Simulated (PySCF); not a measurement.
The aim was a calculation of CH5N, charge -1, doublet, at the geometry of the source list (a state made from the parent by changing its charge; the spin is typed, not shown lowest) (in this run its highest filled SCF level lies above zero, so its values depend strongly on the basis, on diffuse functions most of all) with PBE0/6-31G, IEF-PCM(water) (PySCF).

PySCF was given this input:
```python
from pyscf import gto, scf, dft, solvent

mol = gto.M(
    atom='''
C    -0.562700    0.100500   -0.019300
N     0.846500   -0.098400   -0.294000
H    -1.136900   -0.602700   -0.622000
H    -0.835900    1.111100   -0.318200
H    -0.850600   -0.037300    1.035000
H     1.133900   -1.033100   -0.019200
H     1.405700    0.560000    0.237700
''',
    basis='6-31g',
    charge=-1,
    spin=1,
    verbose=4,
)

mf = dft.UKS(mol)
mf.xc = 'pbe0'
mf.PCM()
mf.kernel()
```

The log (banner, timings and long lists left out):

```
PySCF version 2.14.0

[INPUT] verbose = 4
[INPUT] num. atoms = 7
[INPUT] num. electrons = 19
[INPUT] charge = -1
[INPUT] spin (= nelec alpha-beta = 2S) = 1
[INPUT] symmetry False subgroup None
[INPUT] Mole.unit = angstrom
[INPUT] Symbol           X                Y                Z      unit          X                Y                Z       unit  Magmom
[INPUT]  1 C     -0.562700000000   0.100500000000  -0.019300000000 AA   -1.063348890293   0.189917475519  -0.036471714204 Bohr   0.0
[INPUT]  2 N      0.846500000000  -0.098400000000  -0.294000000000 AA    1.599653164444  -0.185949050657  -0.555579480622 Bohr   0.0
[INPUT]  3 H     -1.136900000000  -0.602700000000  -0.622000000000 AA   -2.148429631018  -1.138937935275  -1.175409649479 Bohr   0.0
[INPUT]  4 H     -0.835900000000   1.111100000000  -0.318200000000 AA   -1.579622067524   2.099674697004  -0.601310852837 Bohr   0.0
[INPUT]  5 H     -0.850600000000  -0.037300000000   1.035000000000 AA   -1.607401041555  -0.070486784446   1.955866538925 Bohr   0.0
[INPUT]  6 H      1.133900000000  -1.033100000000  -0.019200000000 AA    2.142760452644  -1.952276059288  -0.036282741592 Bohr   0.0
[INPUT]  7 H      1.405700000000   0.560000000000   0.237700000000 AA    2.656388013301   1.058246629756   0.449187899809 Bohr   0.0

nuclear repulsion = 42.2071202903642
number of shells = 20
number of NR pGTOs = 64
number of NR cGTOs = 28
basis = 6-31g
ecp = {}

******** <class 'pyscf.dft.uks.UKS'> ********
method = UKS
initial guess = minao
damping factor = 0
level_shift factor = 0
DIIS = <class 'pyscf.scf.diis.CDIIS'>
diis_start_cycle = 1
diis_space = 8
diis_damp = 0
SCF conv_tol = 1e-09
SCF conv_tol_grad = None
SCF max_cycles = 50
direct_scf = True
direct_scf_tol = 1e-13
number electrons alpha = 10  beta = 9
XC library pyscf.dft.libxc version 7.1.2
    S. Lehtola, C. Steigemann, M. J. T. Oliveira, and M. A. L. Marques,  SoftwareX 7, 1–5 (2018)
XC functionals = pbe0
    C. Adamo and V. Barone,  J. Chem. Phys. 110, 6158 (1999)
    M. Ernzerhof and G. E. Scuseria,  J. Chem. Phys. 110, 5029 (1999)
radial grids:
    Treutler-Ahlrichs [JCP 102, 346 (1995); DOI:10.1063/1.469408] (M4) radial grids

becke partition: Becke, JCP 88, 2547 (1988); DOI:10.1063/1.454033
pruning grids: <function nwchem_prune>
grids dens level: 3
symmetrized grids: False
atomic radii adjust function: <function treutler_atomic_radii_adjust>
small_rho_cutoff = 0
Set gradient conv threshold to 3.16228e-05
tot grids = 77064
init E= -95.7039590316268

cycle= 1 E= -95.4708418911295  delta_E= 0.233  |g|= 0.335  |ddm|= 5.56
cycle= 2 E= -95.4399840278365  delta_E= 0.0309  |g|= 0.439  |ddm|=  2.6
cycle= 3 E= -95.5318493628546  delta_E= -0.0919  |g|= 0.0331  |ddm|= 1.49
cycle= 4 E= -95.5322652804728  delta_E= -0.000416  |g|= 0.0178  |ddm|= 0.233
cycle= 5 E= -95.5324499759542  delta_E= -0.000185  |g|= 0.00136  |ddm|= 0.116
cycle= 6 E= -95.5324527739457  delta_E= -2.8e-06  |g|= 0.000501  |ddm|= 0.0254
cycle= 7 E= -95.5324530916399  delta_E= -3.18e-07  |g|= 7.18e-05  |ddm|= 0.00569
cycle= 8 E= -95.5324531087951  delta_E= -1.72e-08  |g|= 4.12e-05  |ddm|= 0.00381
cycle= 9 E= -95.5324531116179  delta_E= -2.82e-09  |g|= 1.07e-05  |ddm|= 0.00116
cycle= 10 E= -95.5324531119057  delta_E= -2.88e-10  |g|= 4.97e-06  |ddm|= 0.00052
Extra cycle  E= -95.5324531119324  delta_E= -2.68e-11  |g|= 4.12e-06  |ddm|= 8.97e-05
converged SCF energy = -95.5324531119324  <S^2> = 0.75171202  2S+1 = 2.0017113
```

Question: Why isn't this the intended calculation, and what should change?

Answer: mf.PCM() returns a new object, which wasn't kept. The run ends without an error, but with the wrong result: -95.53245 Eh against -95.64235 Eh for the correct input (69.0 kcal/mol). Mend: mf = mf.PCM(), then select IEF-PCM (the default is C-PCM) with the dielectric constant of water.
```diff
 mf.xc = 'pbe0'
-mf.PCM()
+mf = mf.PCM()
+mf.with_solvent.method = 'IEF-PCM'
+mf.with_solvent.eps = 78.3553
 mf.kernel()
```
